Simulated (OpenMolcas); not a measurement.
# A workflow on C4H5N (pyrrole)

Wanted: a series of 8 runs (UHF/def2-SVP, CASSCF(4,4)/def2-SVP, CASPT2(4,4)/def2-SVP, CASPT2[IPEA 0](4,4)/def2-SVP, SC-NEVPT2(4,4)/def2-SVP, PC-NEVPT2(4,4)/def2-SVP, MC-PDFT[tPBE](4,4)/def2-SVP, MC-PDFT[ftPBE](4,4)/def2-SVP) of C4H5N (pyrrole). 

Program for the calculation: OpenMolcas 26.06.

**Experimental background.**

Electron energy loss spectroscopy of the gas, at a resolution of 18 meV, places the N-H stretch $\nu_1$, the stiffest mode, at 437 meV and the N-H out-of-plane bend $\nu_{16}$, the softest, at 59 meV [2]. The C-H out-of-plane bends $\nu_{11}$, $\nu_{13}$ and $\nu_{14}$ form a group centred near 89 meV [2], a value for the unresolved group and not for a separately resolved mode. The stretch is an anharmonic fundamental, and a harmonic calculation should come out higher by roughly 20 meV.

Excitation curves of the vibrations in the same experiment show temporary anion resonances centred at about 2.45 eV, assigned to $\pi_1^*(b_1)$, and 3.5 eV, assigned to $\pi_2^*(a_2)$ [2]. These are electron attachment energies above the vacuum level; they lie in the continuum and are not to be equated with virtual orbital energies.

The positron binding energy is $165 \pm 10$ meV, from energy-resolved annihilation in the gas, where binding shifts the C-H stretch resonance down to a peak near 0.2 eV [1]. Significant annihilation also occurs over a broad range without fundamental modes, which makes the fit less certain [1].

Sources

[1] "Positron annihilation and binding in aromatic and other ring molecules" (2023, arXiv:2312.02779)
[2] "Coupling of distant parts of pyrrole molecule through virtual and resonant states" (2022, arXiv:2208.13539)

The runs below aren't set against these values.

## Step 1: The system as given

The species is C4H5N (10 atoms), meant as a singlet with charge 0. As SMILES, `c1cc[nH]c1`. The C1–H6 distance was set to 2.373 Å, away from the relaxed value. At this shape a bond of the SMILES string is far longer than usual.

Bond lengths: C1–C2 1.417 Å, C2–C3 1.371 Å, C3–N4 1.363 Å, C1–C5 1.371 Å, N4–C5 1.363 Å, C2–H7 1.079 Å, C3–H8 1.078 Å, N4–H9 1.003 Å, C5–H10 1.078 Å. Some angles: C1–C2–C3 107.3°, C2–C1–C5 107.3°, C2–C3–N4 107.7°, C3–N4–C5 110.0°, C1–C5–N4 107.7°, C1–C2–H7 126.9°, C3–C2–H7 125.7°, C2–C3–H8 131.0°, N4–C3–H8 121.3°, C3–N4–H9 125.0°.

## Step 2: A single-point energy at UHF/def2-SVP (run 1)

Contents of input.xyz:

```xyz
10

C     -0.019451    -0.065079     0.081629
C      0.346149    -1.383579     0.448229
C     -0.313751    -1.681479     1.612629
N     -1.059451    -0.593079     1.956429
C     -0.890151     0.397121     1.034629
H      0.721300     1.143400    -1.821400
H      1.017449    -2.040979    -0.081371
H     -0.311651    -2.573479     2.217729
H     -1.645951    -0.530179     2.767729
H     -1.397851     1.343421     1.128729
```

Contents of step1.inp:

```
* C4H5N Hartree-Fock

&GATEWAY
 BasLib
 $CurrDir
 Coord
 input.xyz
 Basis
 def2-SVP
 Group
 NoSym

&SEWARD

&SCF
 UHF
 Scramble
 0.25
 PrOrbitals
 1 1
```

The basis set def2-SVP is read from a file made from the Basis Set Exchange's data (not shown).

On the command line:

```console
$ export MOLCAS_MEM=1860
$ pymolcas step1.inp > step1.log
```

Standard output:

```text
--- Start Module: gateway ---
[...]
--- Stop Module: gateway /rc=_RC_ALL_IS_WELL_ ---
--- Start Module: seward ---
[...]
      Basis functions           95
--- Stop Module: seward /rc=_RC_ALL_IS_WELL_ ---
[...]
--- Start Module: scf ---
[...]
       Convergence after  32 Iterations
[...]
::    Total SCF energy                               -208.5073460211
[...]
      Total spin, S                                     0.6554483569
[...]
      Total electronic charge=   36.000000
      Total            charge=   -0.000000
[...]
      Dipole Moment (debye):
      Origin of the operator (angstrom)=   -0.4026   -0.6530    1.0406
                   X= -1.3272E+00               Y= -3.2701E-01               Z=  2.1558E+00           Total=  2.5526E+00
      Quadrupole Moment (debye*angstrom):
[...]
--- Stop Module: scf /rc=_RC_ALL_IS_WELL_ ---
[...]
```

Run time: 16 s. Hardware: 1 thread of Arm Neoverse V1, shared host; peak memory 0.53 GiB.

## Step 3: A single-point energy at CASSCF(4,4)/def2-SVP (run 2)

input.xyz is that of step 2.

Contents of step2.input:

```
&GATEWAY
BasLib
$CurrDir
Coord
input.xyz
Basis
def2-SVP
Group
NoSym
&SEWARD
&RASSCF
FileOrb
$CurrDir/step1.UnaOrb
Spin
1
Nactel
4 0 0
Inactive
16
Ras2
4
OrbListing
Nothing
OrbAppear
Compact
```

The basis set def2-SVP is read from a file made from the Basis Set Exchange's data (not shown).

On the command line:

```console
$ export MOLCAS_MEM=1860
$ pymolcas step2.input > step2.log
```

Standard output:

```text
--- Start Module: gateway ---
[...]
--- Stop Module: gateway /rc=_RC_ALL_IS_WELL_ ---
--- Start Module: seward ---
[...]
      Basis functions           95
--- Stop Module: seward /rc=_RC_ALL_IS_WELL_ ---
[...]
--- Start Module: rasscf ---
[...]
      Number of active orbitals                  4
[...]
      Spin quantum number                      0.0
[...]
      Active orbitals                            4
[...]
      Number of CSFs                            20
[...]
      Number of root(s) required                 1
[...]
      Convergence after 17 iterations
[...]
      printout of CI-coefficients larger than  0.05 for root  1
      energy=    -208.539788
      conf/sym  1111     Coeff  Weight
             1  2200  -0.88022 0.77479
             6  2020   0.43416 0.18850
            10  udud  -0.09592 0.00920
            14  0202   0.14599 0.02131
            20  0022  -0.07604 0.00578
      Natural orbitals and occupation numbers for root  1
      sym 1:   1.936148   1.601837   0.398258   0.063757
      ************************************************************************************************************************
      *                                                    Final results                                                     *
[...]
::    RASSCF root number  1 Total energy:   -208.53978776
[...]
      Total electronic charge=   36.000000
      Total            charge=   -0.000000
[...]
      Dipole Moment (debye):
      Origin of the operator (angstrom)=   -0.4026   -0.6530    1.0406
                   X= -1.3893E+00               Y= -3.3592E-01               Z=  2.2523E+00           Total=  2.6676E+00
      Quadrupole Moment (debye*angstrom):
[...]
--- Stop Module: rasscf /rc=_RC_ALL_IS_WELL_ ---
[...]
```

Wall time 12 s (1 thread of Arm Neoverse V1, shared host); peak memory 0.53 GiB.

Runs 3 to 7 aren't shown in full; the table further down has their settings and results.

## Step 4: A single-point energy at MC-PDFT[ftPBE](4,4)/def2-SVP (run 8)

input.xyz is that of step 3.

Contents of step8.inp:

```
&GATEWAY
 BASLIB=$CurrDir
 COORD=input.xyz
 BASIS=def2-SVP
 GROUP=NoSym

&SEWARD

&RASSCF
 FILEORB=$CurrDir/step2.RasOrb
 SPIN=1
 NACTEL=4 0 0
 INACTIVE=16
 RAS2=4
 ORBLISTING=Nothing
 ORBAPPEAR=Compact

&MCPDFT
 KSDFT=FT:PBE
```

The basis set def2-SVP is read from a file made from the Basis Set Exchange's data (not shown).

On the command line:

```console
$ export MOLCAS_MEM=1860
$ pymolcas step8.inp > step8.log
```

Standard output:

```text
--- Start Module: gateway ---
[...]
--- Stop Module: gateway /rc=_RC_ALL_IS_WELL_ ---
[...]
      Basis functions           95
[...]
--- Start Module: rasscf ---
[...]
      Number of active orbitals                  4
[...]
      Spin quantum number                      0.0
[...]
      Active orbitals                            4
[...]
      Number of CSFs                            20
[...]
      Number of root(s) required                 1
[...]
      Convergence after  4 iterations
[...]
      printout of CI-coefficients larger than  0.05 for root  1
      energy=    -208.539788
      conf/sym  1111     Coeff  Weight
             1  2200  -0.88022 0.77479
             6  2020   0.43416 0.18850
            10  udud  -0.09592 0.00920
            14  0202   0.14599 0.02131
            20  0022  -0.07604 0.00578
      Natural orbitals and occupation numbers for root  1
      sym 1:   1.936148   1.601838   0.398257   0.063757
      ************************************************************************************************************************
      *                                                    Final results                                                     *
[...]
::    RASSCF root number  1 Total energy:   -208.53978776
[...]
      Total electronic charge=   36.000000
      Total            charge=   -0.000000
[...]
      Dipole Moment (debye):
      Origin of the operator (angstrom)=   -0.4026   -0.6530    1.0406
                   X= -1.3893E+00               Y= -3.3585E-01               Z=  2.2523E+00           Total=  2.6676E+00
      Quadrupole Moment (debye*angstrom):
[...]
--- Stop Module: rasscf /rc=_RC_ALL_IS_WELL_ ---
[...]
--- Start Module: mcpdft ---
[...]
 ###    WARNING: Deprecation warning: KSDF should be replaced                ###
 ###    with FUNC keyword                                                    ###
 ###############################################################################
[...]
::    MCPDFT root number  1 Total energy:   -209.63801746
--- Stop Module: mcpdft /rc=_RC_ALL_IS_WELL_ ---
[...]
```

Run time: 9 s. Hardware: 1 thread of Arm Neoverse V1, shared host; peak memory 0.53 GiB.

## Step 5: All runs side by side

```tsv
run	level	scramble	active rule	energy (Eh)	dipole moment (D) of the reference	wall time
1	UHF/def2-SVP	0.25	–	-208.507346	2.55	16 s
2	CASSCF(4,4)/def2-SVP	–	uhf natural orbitals	-208.539788	2.67	12 s
3	CASPT2(4,4)/def2-SVP	–	uhf natural orbitals	-209.186020	2.67	9.3 s
4	CASPT2[IPEA 0](4,4)/def2-SVP	–	uhf natural orbitals	-209.189623	2.67	9.3 s
5	SC-NEVPT2(4,4)/def2-SVP	–	uhf natural orbitals	-209.180881	2.67	8.4 s
6	PC-NEVPT2(4,4)/def2-SVP	–	uhf natural orbitals	-209.181326	2.67	8.4 s
7	MC-PDFT[tPBE](4,4)/def2-SVP	–	uhf natural orbitals	-209.547056	2.67	9 s
8	MC-PDFT[ftPBE](4,4)/def2-SVP	–	uhf natural orbitals	-209.638017	2.67	9 s
```

## Step 6: Summary of results

| quantity | value |
| --- | --- |
| run 8, MC-PDFT[ftPBE](4,4)/def2-SVP: total energy | -209.63802 Eh |
| run 8, MC-PDFT[ftPBE](4,4)/def2-SVP: dipole moment (CASSCF density) | 2.67 D |

Below the UHF energy at the same shape and in the same basis (def2-SVP): CASSCF(4,4) -32.4 mEh; CASPT2(4,4) -678.7 mEh; CASPT2[IPEA 0](4,4) -682.3 mEh; SC-NEVPT2(4,4) -673.5 mEh; PC-NEVPT2(4,4) -674.0 mEh. Active-space methods hold only the correlation inside their space unless a perturbation or CI step follows. Spin contamination of the reference: run 1 ⟨S²⟩ = 1.09. Where it is this large, the reference is a mixture of spin states, and values that rest on it are in doubt. All runs together took 81 s, the longest 16 s.
